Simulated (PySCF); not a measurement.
CH$_{4}$O, charge -1, doublet, at the geometry of the source list (a state made from the parent by changing its charge; the spin is typed, not shown lowest); B3LYP/6-31G** (PySCF).

Input for PySCF:
```python
from pyscf import gto, scf, dft

mol = gto.M(
    atom='''
C    -0.36290000    0.00740000    0.01720000
O     0.90680000   -0.43770000   -0.39480000
H    -0.49680000   -0.09510000    1.09940000
H    -1.08980000   -0.62370000   -0.49020000
H    -0.53830000    1.05070000   -0.26620000
H     1.58100000    0.09850000    0.03460000
''',
    basis='6-31g**',
    charge=-1,
    spin=1,
    verbose=4,
)

mf = dft.UKS(mol)
mf.xc = 'b3lyp'
mf.diis = False
mf.damp = 0.3
mf.diis_start_cycle = 200
mf.max_cycle = 150
mf.kernel()
```

Question: Predict the main parts of the log of this PySCF run.

Answer: 
```
PySCF version 2.14.0

[INPUT] verbose = 4
[INPUT] num. atoms = 6
[INPUT] num. electrons = 19
[INPUT] charge = -1
[INPUT] spin (= nelec alpha-beta = 2S) = 1
[INPUT] symmetry False subgroup None
[INPUT] Mole.unit = angstrom
[INPUT] Symbol           X                Y                Z      unit          X                Y                Z       unit  Magmom
[...]
nuclear repulsion = 40.5111353451737
number of shells = 24
number of NR pGTOs = 82
number of NR cGTOs = 48
basis = 6-31g**
ecp = {}

******** <class 'pyscf.dft.uks.UKS'> ********
method = UKS
initial guess = minao
damping factor = 0.3
level_shift factor = 0
DIIS disabled
SCF conv_tol = 1e-09
SCF conv_tol_grad = None
SCF max_cycles = 150
direct_scf = True
direct_scf_tol = 1e-13
number electrons alpha = 10  beta = 9
XC library pyscf.dft.libxc version 7.1.2
    S. Lehtola, C. Steigemann, M. J. T. Oliveira, and M. A. L. Marques,  SoftwareX 7, 1–5 (2018)
XC functionals = b3lyp
    P. J. Stephens, F. J. Devlin, C. F. Chabalowski, and M. J. Frisch,  J. Phys. Chem. 98, 11623 (1994)
radial grids:
    Treutler-Ahlrichs [JCP 102, 346 (1995); DOI:10.1063/1.469408] (M4) radial grids

becke partition: Becke, JCP 88, 2547 (1988); DOI:10.1063/1.454033
pruning grids: <function nwchem_prune>
grids dens level: 3
symmetrized grids: False
atomic radii adjust function: <function treutler_atomic_radii_adjust>
small_rho_cutoff = 0
Set gradient conv threshold to 3.16228e-05
tot grids = 67432
init E= -115.72600048476

cycle= 1 E= -115.403436286213  delta_E= 0.323  |g|= 0.578  |ddm|= 3.37
cycle= 2 E= -115.450527875538  delta_E= -0.0471  |g|= 0.509  |ddm|= 5.17
cycle= 3 E= -115.474178276362  delta_E= -0.0237  |g|= 0.445  |ddm|= 4.16
cycle= 4 E= -115.475633151521  delta_E= -0.00145  |g|= 0.432  |ddm|= 4.62
cycle= 5 E= -115.482806069793  delta_E= -0.00717  |g|= 0.413  |ddm|= 4.49
cycle= 6 E= -115.478692046188  delta_E= 0.00411  |g|= 0.418  |ddm|= 4.65
cycle= 7 E= -115.483650163663  delta_E= -0.00496  |g|= 0.406  |ddm|= 4.63
cycle= 8 E= -115.478707053188  delta_E= 0.00494  |g|= 0.415  |ddm|=  4.7
cycle= 9 E= -115.483331411319  delta_E= -0.00462  |g|= 0.405  |ddm|=  4.7
cycle= 10 E= -115.478189908731  delta_E= 0.00514  |g|= 0.416  |ddm|= 4.74
cycle= 11 E= -115.482784209224  delta_E= -0.00459  |g|= 0.406  |ddm|= 4.74
cycle= 12 E= -115.477547950764  delta_E= 0.00524  |g|= 0.417  |ddm|= 4.76
cycle= 13 E= -115.482180065489  delta_E= -0.00463  |g|= 0.407  |ddm|= 4.77
[...]
cycle= 120 E= -115.453783126857  delta_E= 0.00733  |g|= 0.478  |ddm|= 5.38
cycle= 121 E= -115.460930124996  delta_E= -0.00715  |g|= 0.465  |ddm|= 5.38
cycle= 122 E= -115.453577902316  delta_E= 0.00735  |g|= 0.478  |ddm|= 5.39
cycle= 123 E= -115.460748490299  delta_E= -0.00717  |g|= 0.465  |ddm|= 5.39
cycle= 124 E= -115.453378758529  delta_E= 0.00737  |g|= 0.479  |ddm|= 5.39
cycle= 125 E= -115.460572265311  delta_E= -0.00719  |g|= 0.465  |ddm|= 5.39
cycle= 126 E= -115.453185545992  delta_E= 0.00739  |g|= 0.479  |ddm|=  5.4
cycle= 127 E= -115.460401315224  delta_E= -0.00722  |g|= 0.466  |ddm|=  5.4
cycle= 128 E= -115.452998116927  delta_E= 0.0074  |g|= 0.48  |ddm|=  5.4
cycle= 129 E= -115.460235506918  delta_E= -0.00724  |g|= 0.466  |ddm|=  5.4
cycle= 130 E= -115.452816325403  delta_E= 0.00742  |g|= 0.48  |ddm|= 5.41
cycle= 131 E= -115.460074709058  delta_E= -0.00726  |g|= 0.467  |ddm|= 5.41
cycle= 132 E= -115.452640027435  delta_E= 0.00743  |g|= 0.48  |ddm|= 5.41
cycle= 133 E= -115.459918792173  delta_E= -0.00728  |g|= 0.467  |ddm|= 5.41
cycle= 134 E= -115.452469081089  delta_E= 0.00745  |g|= 0.481  |ddm|= 5.41
cycle= 135 E= -115.459767628739  delta_E= -0.0073  |g|= 0.467  |ddm|= 5.42
cycle= 136 E= -115.452303346552  delta_E= 0.00746  |g|= 0.481  |ddm|= 5.42
cycle= 137 E= -115.459621093241  delta_E= -0.00732  |g|= 0.468  |ddm|= 5.42
cycle= 138 E= -115.452142686215  delta_E= 0.00748  |g|= 0.482  |ddm|= 5.42
cycle= 139 E= -115.459479062233  delta_E= -0.00734  |g|= 0.468  |ddm|= 5.42
cycle= 140 E= -115.451986964735  delta_E= 0.00749  |g|= 0.482  |ddm|= 5.43
cycle= 141 E= -115.459341414391  delta_E= -0.00735  |g|= 0.469  |ddm|= 5.43
cycle= 142 E= -115.451836049095  delta_E= 0.00751  |g|= 0.482  |ddm|= 5.43
cycle= 143 E= -115.459208030557  delta_E= -0.00737  |g|= 0.469  |ddm|= 5.43
cycle= 144 E= -115.451689808646  delta_E= 0.00752  |g|= 0.483  |ddm|= 5.43
cycle= 145 E= -115.459078793769  delta_E= -0.00739  |g|= 0.469  |ddm|= 5.43
cycle= 146 E= -115.451548115152  delta_E= 0.00753  |g|= 0.483  |ddm|= 5.44
cycle= 147 E= -115.458953589304  delta_E= -0.00741  |g|= 0.469  |ddm|= 5.44
cycle= 148 E= -115.451410842823  delta_E= 0.00754  |g|= 0.483  |ddm|= 5.44
cycle= 149 E= -115.458832304687  delta_E= -0.00742  |g|= 0.47  |ddm|= 5.44
cycle= 150 E= -115.451277868339  delta_E= 0.00755  |g|= 0.484  |ddm|= 5.44
SCF not converged.
SCF energy = -115.451277868339 after 150 cycles  <S^2> = 0.75147653  2S+1 = 2.001476
```

The run did not converge; its last values are not results.
